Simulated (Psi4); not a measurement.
**H2S (hydrogen sulfide) at wB97X-V/aug-cc-pVTZ**

What is the vertical singlet–triplet gap of H2S (hydrogen sulfide) at wB97X-V/aug-cc-pVTZ? 

The calculation is run with Psi4 1.11.

**The experiment to reproduce.**

NIST CCCBDB quotes, for the gas: dipole moment 0.97 D.

The results are compared with them further down.

## Step 1: The system as given

The species is H2S (3 atoms), meant as a singlet with charge 0. SMILES: `S`. The shape is that of a PBE0-D4/def2-TZVP optimisation.

Bond lengths: S1–H2 1.341 Å, S1–H3 1.341 Å. Angles: H2–S1–H3 92.3°.

## Step 2: The energy at wB97X-V/aug-cc-pVTZ

Input file input.inp:

```
memory 1600 mb

molecule geom {
  0 1
  S      0.495500    -0.280600     0.243900
  H      0.097900     0.997700     0.162400
  H     -0.593400    -0.717100    -0.406300
  symmetry c1
  no_reorient
  no_com
}

set basis aug-cc-pVTZ
set reference rks
set puream true
set e_convergence 1e-09
set d_convergence 1e-08
set scf_type pk
set dft_radial_points 99
set dft_spherical_points 590

E, wfn = energy('wb97x-v', return_wfn=True)
print_variables()
```

Launch:

```sh
$ psi4 -i input.inp -o input.out -n 1
```

input.out:

```text
[...]
  Running in c1 symmetry.
[...]
  Nuclear repulsion =   12.899079478906824
[...]
  Multiplicity = 1
[...]
  Nalpha       = 9
  Nbeta        = 9
[...]
    Number of basis functions: 96
[...]
   @RKS iter   1:  -399.30974189729756   -2.31651e-01   2.90175e-03 ADIIS/DIIS
[...]
   @RKS iter   9:  -399.34792535308821   -2.47837e-11   5.95590e-09 DIIS
[...]
    Orbital Energies [Eh]
    ---------------------
    Doubly Occupied:
       1A    -88.896470     2A     -8.054309     3A     -6.011207
       4A     -6.007802     5A     -6.001557     6A     -0.873020
       7A     -0.550939     8A     -0.472469     9A     -0.367539
[...]
  @RKS Final Energy:  -399.34792535308821
   => Energetics <=
    Nuclear Repulsion Energy =             12.8990794789068239
    One-Electron Energy =                -576.6242534749321749
    Two-Electron Energy =                 184.0319779737804424
    DFT Exchange-Correlation Energy =     -19.7304773135571949
    Empirical Dispersion Energy =           0.0000000000000000
    VV10 Nonlocal Energy =                  0.0757479827138143
    Total Energy =                       -399.3479253530882147
[...]
 Multipole Moments:
 ------------------------------------------------------------------------------------
     Multipole            Electronic (a.u.)      Nuclear  (a.u.)        Total (a.u.)
 ------------------------------------------------------------------------------------
 L = 1.  Multiply by 2.5417464519 to convert [e a0] to [Debye]
 Dipole X            :        -14.3815152           14.0453894           -0.3361257
 Dipole Y            :          8.1442184           -7.9538573            0.1903611
 Dipole Z            :         -7.0790127            6.9135630           -0.1654497
 Magnitude           :                                                    0.4202279
[...]
```

It took 33 s on 1 thread of AMD EPYC 7R43 (Zen 3), shared host; peak memory 1.1 GiB.

## Step 3: The triplet, same level

Input file input.json:

```json
{
  "schema_name": "qcschema_input",
  "schema_version": 1,
  "molecule": {
    "schema_name": "qcschema_molecule",
    "schema_version": 2,
    "symbols": ["S", "H", "H"],
    "geometry": [0.93635929, -0.53025715, 0.4609042, 0.18500419, 1.88537975, 0.30689152, -1.12136348, -1.3551226, -0.76779572],
    "molecular_charge": 0,
    "molecular_multiplicity": 3,
    "fix_symmetry": "c1",
    "fix_com": true,
    "fix_orientation": true
  },
  "driver": "energy",
  "model": {
    "method": "wb97x-v",
    "basis": "aug-cc-pVTZ"
  },
  "keywords": {
    "reference": "uks",
    "puream": true,
    "e_convergence": 1e-09,
    "d_convergence": 1e-08,
    "scf_type": "pk",
    "dft_radial_points": 99,
    "dft_spherical_points": 590,
    "maxiter": 100
  }
}
```

Launch:

```sh
$ psi4 --qcschema input.json -n 1 --memory 1600MB
```

stdout:

```text
[...]
  Running in c1 symmetry.
[...]
  Nuclear repulsion =   12.899079527231988
[...]
  Multiplicity = 3
[...]
  Nalpha       = 10
  Nbeta        = 8
[...]
    Number of basis functions: 96
[...]
   @UKS iter   1:  -399.11387793891771   -3.57875e-02   1.69138e-03 ADIIS/DIIS
[...]
   @UKS iter  16:  -399.12685261689791   -8.98126e-12   4.20548e-09 DIIS
[...]
   @S^2 Observed:                2.003857785E+00
[...]
    Orbital Energies [Eh]
    ---------------------
    Alpha Occupied:
       1A    -89.031050     2A     -8.187858     3A     -6.148934
       4A     -6.140257     5A     -6.135936     6A     -0.997434
       7A     -0.641456     8A     -0.578619     9A     -0.520512
      10A     -0.159522
    Alpha Virtual:
      11A      0.020887    12A      0.043527    13A      0.057396
      14A      0.062747    15A      0.064841    16A      0.109859
      17A      0.132739    18A      0.151522    19A      0.163856
      20A      0.167513    21A      0.247035    22A      0.273171
      23A      0.301767    24A      0.311612    25A      0.315360
[...]
  @UKS Final Energy:  -399.12685261689791
   => Energetics <=
    Nuclear Repulsion Energy =             12.8990795272319883
    One-Electron Energy =                -574.4341362797694046
    Two-Electron Energy =                 181.9908205043774956
    DFT Exchange-Correlation Energy =     -19.6580933775522908
    Empirical Dispersion Energy =           0.0000000000000000
    VV10 Nonlocal Energy =                  0.0754770088143506
    Total Energy =                       -399.1268526168979065
[...]
 Multipole Moments:
 ------------------------------------------------------------------------------------
     Multipole            Electronic (a.u.)      Nuclear  (a.u.)        Total (a.u.)
 ------------------------------------------------------------------------------------
 L = 1.  Multiply by 2.5417464519 to convert [e a0] to [Debye]
 Dipole X            :        -13.5719823           14.0453894            0.4734071
 Dipole Y            :          7.6843665           -7.9538572           -0.2694907
 Dipole Z            :         -6.6806898            6.9135630            0.2328732
 Magnitude           :                                                    0.5924267
[...]
```

The result, in JSON:

```text
{
 "driver": "energy",
 "model": {
  "method": "wb97x-v",
  "basis": "aug-cc-pVTZ"
 },
 "success": true,
 "return_result": -399.1268526168979,
 "properties": {
  "calcinfo_nbasis": 96,
  "calcinfo_nmo": 96,
  "calcinfo_nalpha": 10,
  "calcinfo_nbeta": 8,
  "calcinfo_natom": 3,
  "nuclear_repulsion_energy": 12.899079527231988,
  "return_energy": -399.1268526168979,
  "scf_one_electron_energy": -574.4341362797694,
  "scf_two_electron_energy": 181.9908205043775,
  "scf_vv10_energy": 0.0754770088143506,
  "scf_xc_energy": -19.65809337755229,
  "scf_dipole_moment": [0.47340709898400846, -0.2694907263168238, 0.23287318136966118],
  "scf_total_energy": -399.1268526168979,
  "scf_iterations": 16
 }
}
```

It took 57 s on 1 thread of AMD EPYC 7R43 (Zen 3), shared host; peak memory 1.1 GiB.

## Step 4: Outcome

Level: wB97X-V/aug-cc-pVTZ.

| quantity | value |
| --- | --- |
| singlet: total energy | -399.34793 Eh |
| singlet: dipole moment | 1.07 D |
| singlet: HOMO energy | -10.00 eV |
| singlet: LUMO energy | 0.76 eV |
| singlet: HOMO–LUMO gap | 10.76 eV |
| triplet: total energy | -399.12685 Eh |
| triplet: dipole moment | 1.51 D |
| triplet: HOMO energy (highest over α and β) | -4.34 eV |
| triplet: ⟨S²⟩ | 2.004 |
| vertical energy of the triplet above the singlet | 6.016 eV |

At this shape the triplet lies 6.02 eV (580 kJ/mol) above the singlet. At wB97X-V/aug-cc-pVTZ: Experiment gives 0.97 D for the dipole moment (NIST CCCBDB), so the computed value is 0.10 D (10 %) too high.
